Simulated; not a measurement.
**AlP₂H+ (doublet): trial inputs and their diagnosis**

2 inputs are run for AlP₂H+ (doublet) as typed; the log has to tell whether the result can be used and what must change.

Method: the settings change from run to run; program: unnamed code, Gaussian basis.

30 further runs of the same task are left out: 4 for a known fault of the program, 9 that didn't finish, 17 set aside as unsound or not needed.

## 1. The geometry

The geometry is a PBE0/def2-TZVP stationary point (not a proven minimum) of the parent state, kept for this charge and spin.

4 atoms, charge 1, spin multiplicity 2.

Atoms are counted from 1 here; the program's logs count them from 0.

Bond lengths: Al1–P2 2.381 Å, P2–P3 2.081 Å, P2–H4 1.418 Å. Angles: Al1–P2–P3 143.2°, Al1–P2–H4 108.7°, P3–P2–H4 108.1°.

## 2. Input 1

Contents of in.yaml:

```yaml
crystal:
  periodic: [false, false, false]
  atoms:
    - {symbol: Al, position_ang: [0.000000, -0.262630, 2.268004]}
    - {symbol: P, position_ang: [0.000000, 0.435657, -0.007922]}
    - {symbol: P, position_ang: [0.000000, -0.267170, -1.966206]}
    - {symbol: H, position_ang: [0.000000, 1.852797, -0.047687]}
basis:
  gaussian: {orbitals: STO-3G}
total_charge: 1
magnetization: {spin_polarized: false, initial_magnetization: 1}
hamiltonian: {xc: {name: PBE}}
correlation: {method: mp2, frozen_orbitals: {Al: 9}}
```

Started as:

```bash
$ dft run in.yaml --threads 1 --pin off --events-out ev --progress --plain --max-ram 2393MiB
```

Output:

```text
Functional definition: PBE
  name "PBE"
  cite "Perdew, Burke & Ernzerhof, Phys. Rev. Lett. 77, 3865 (1996) doi:10.1103/PhysRevLett.77.3865"
  parent pbe
  parameter kappa = 0.804
  parameter beta = 0.06672455060314922
  exchange = pbe_x(kappa = kappa, mu = beta*pi^2/3)
  correlation = pbe_c(beta = beta)
Error: "frozen_orbitals" has no count for P
```

Run time: 0.06 s. Hardware: 1 thread of Arm Neoverse V2, shared host.

**Diagnosis.** The run was refused. The frozen-orbital counts are incomplete or too large. To mend it, leave frozen_orbitals out, or give each element a count that its core has.

## 3. Input 2

Contents of in.yaml:

```yaml
crystal:
  periodic: [false, false, false]
  atoms:
    - {symbol: Al, position_ang: [0.000000, -0.262630, 2.268004]}
    - {symbol: P, position_ang: [0.000000, 0.435657, -0.007922]}
    - {symbol: P, position_ang: [0.000000, -0.267170, -1.966206]}
    - {symbol: H, position_ang: [0.000000, 1.852797, -0.047687]}
basis:
  gaussian: {orbitals: def2-SVP, fitting: {mean_field: def2-universal-jkfit}}
total_charge: 1
magnetization: {spin_polarized: false, initial_magnetization: 1}
hamiltonian: {xc: {name: PBE0}}
correlation: {method: fic_mrcisd_q, electrons: valence}
output: {forces: true}
```

Launched as before.

Output:

```text
Error: this correlation method needs an active space: name one as the reference
```

It took 0.03 s on 1 thread of Arm Neoverse V2, shared host.

Diagnosis: The run was refused. This method needs an active space and has none. Cure: add an active_space block.

## 4. Summary

| input | level | ended | cause | time |
| --- | --- | --- | --- | --- |
| 1 | MP2/STO-3G | refused | the frozen-orbital counts are incomplete or too large | 0.06 s |
| 2 | 'fic_mrcisd_q'/def2-SVP | refused | this method needs an active space and has none | 0.03 s |

2 refused.
